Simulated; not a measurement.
# CHAl (triplet): trial inputs and their diagnosis at distance Al1–H3 = 1.762 Å

3 inputs are run for CHAl (triplet) as typed; the log has to tell whether the result can be used and what must change.

Program: an electronic-structure code, Gaussian basis. Level of theory: the settings change from run to run. These are calculated values, not measurements.

16 further runs of the same task are left out: 1 for a known fault of the program, 14 that didn't finish, 1 set aside as unsound or not needed.

**1. The system**

The geometry derives from a PBE0/def2-TZVP stationary point (not a proven minimum). One bond is set to the value named and the two fragments are kept rigid.

3 atoms, charge 0, spin multiplicity 3.

Atoms are counted from 1 here; the program's logs count them from 0.

Bond lengths: Al1–C2 1.916 Å, Al1–H3 1.762 Å. Angles: C2–Al1–H3 180.0°.

Coordinates:

```xyz
3

Al    0.0000    0.0000    0.0514
C     0.0000    0.0000   -1.8648
H     0.0000    0.0000    1.8134
```

**2. Try 1**

in.yaml

```yaml
crystal:
  periodic: [false, false, false]
  atoms:
    - {symbol: Al, position_ang: [0.000000, 0.000000, 0.051400]}
    - {symbol: C, position_ang: [0.000000, 0.000000, -1.864800]}
    - {symbol: H, position_ang: [0.000000, 0.000000, 1.813400]}
basis:
  gaussian: {orbitals: 6-31G}
magnetization: {spin_polarized: false, initial_magnetization: 2}
hamiltonian: {pseudopotentials: {relativity: none}}
correlation: {active_space: {window: {electrons: 4, orbitals: 3}, states: [{multiplicity: 3, weights: [0.5, 1, 1, 1]}], root: 1}}
scf: {lower_state_search: light}
```

Launch:

```bash
$ dft run in.yaml --threads 1 --pin off --events-out ev --progress --plain --max-ram 2393MiB
```

Output:

```text
Functional definition: HF
  name "HF"
  cite "Fock, Z. Phys. 61, 126 (1930) doi:10.1007/BF01340294"
  parent pbe
  exchange = exact_x
  correlation = 0
502 factors; integrals over basis functions are off by at most 1.3e-7 eV
mean field evaluation 1: about -7621.7217 eV, gradient 9.8e0 eV
mean field evaluation 2: about -7621.7236 eV, gradient 9.9e0 eV
mean field evaluation 4: about -7622.1728 eV, gradient 3.5e0 eV
mean field evaluation 8: about -7622.2262 eV, gradient 1.2e-1 eV
mean field evaluation 16: about -7621.3644 eV, gradient 1.6e-2 eV
mean field evaluation 32: about -7622.1356 eV, gradient 1.3e0 eV
mean field -7622.22651571 eV, -280.1116579215 hartree, gradient 4.7e-6 eV, S^2 2.000000; 7 other end points of the search recorded, 0 dependent functions left out
reference -7622.22651571 eV, -280.1116579215 hartree; 11, 9 occupied and 13, 15 virtual orbitals, 502 factors
Error: 4 states are sought, and the space of determinants holds 3 states of this symmetry and spin
```

Wall time 0.3 s (1 thread of Arm Neoverse V1, shared host).

**Diagnosis.** The run stopped with an error. It says: «4 states are sought, and the space of determinants holds 3 states of this symmetry and spin». Cure: ask for fewer states or enlarge the space.

**3. Try 2**

in.yaml

```yaml
crystal:
  periodic: [false, false, false]
  atoms:
    - {symbol: Al, position_ang: [0.000000, 0.000000, 0.051400]}
    - {symbol: C, position_ang: [0.000000, 0.000000, -1.864800]}
    - {symbol: H, position_ang: [0.000000, 0.000000, 1.813400]}
basis:
  gaussian: {orbitals: 6-31G}
magnetization: {spin_polarized: false, initial_magnetization: 2}
correlation: {method: sc_nevpt2, electrons: outside_noble_gas}
accuracy: high
```

The command is unchanged.

Output:

```text
Error: this correlation method needs an active space: name one as the reference
```

Wall time 0.03 s (1 thread of Arm Neoverse V1, shared host).

**Diagnosis.** The run was refused. This method needs an active space and has none. To mend it, add an active_space block.

**4. Try 3**

in.yaml

```yaml
crystal:
  periodic: [false, false, false]
  atoms:
    - {symbol: Al, position_ang: [0.000000, 0.000000, 0.051400]}
    - {symbol: C, position_ang: [0.000000, 0.000000, -1.864800]}
    - {symbol: H, position_ang: [0.000000, 0.000000, 1.813400]}
basis:
  gaussian: {orbitals: def2-SVPD, point_charges: [{charge: 1.00, position_ang: [4.676, -0.103, -0.068]}]}
magnetization: {spin_polarized: false, initial_magnetization: 2}
correlation: {method: fic_mrcisd_q, electrons: outside_noble_gas, active_space: {window: {electrons: 2, orbitals: 200}}}
```

Same command.

Output:

```text
Functional definition: HF
  name "HF"
  cite "Fock, Z. Phys. 61, 126 (1930) doi:10.1007/BF01340294"
  parent pbe
  exchange = exact_x
  correlation = 0
493 factors; integrals over basis functions are off by at most 1.1e-3 eV
mean field evaluation 1: about -7619.7541 eV, gradient 1.1e1 eV
mean field evaluation 2: about -7619.7639 eV, gradient 1.1e1 eV
mean field evaluation 4: about -7620.4107 eV, gradient 3.4e0 eV
mean field evaluation 8: about -7620.4629 eV, gradient 1.4e-1 eV
mean field evaluation 16: about -7620.4639 eV, gradient 3.1e-6 eV
mean field evaluation 32: about -7620.1041 eV, gradient 7.6e0 eV
mean field -7620.46392435 eV, -280.0468838841 hartree, gradient 3.1e-6 eV, S^2 2.000000; 7 other end points of the search recorded, 0 dependent functions left out
reference -7620.46392435 eV, -280.0468838841 hartree; 11, 9 occupied and 41, 43 virtual orbitals, 493 factors
Error: 2 electrons in 200 orbitals form no window around the highest filled level of the reference
```

Run time: 0.57 s. Hardware: 1 thread of Arm Neoverse V1, shared host.

What is wrong: The run stopped with an error. The active window can't be built from these electrons and orbitals. Fix: choose counts that fit the spin, the electrons and the basis.

**5. Summary**

| try | level | ended | cause | time |
| --- | --- | --- | --- | --- |
| 1 | CASSCF(4,3)/6-31G | stopped by an error | 4 states are sought, and the space of determinants holds 3 states of this symmetry and spin | 0.3 s |
| 2 | 'sc_nevpt2'/6-31G | refused | this method needs an active space and has none | 0.03 s |
| 3 | MRCISD+Q(2,200)/def2-SVPD | stopped by an error | the active window can't be built from these electrons and orbitals | 0.57 s |

2 stopped by an error, 1 refused.
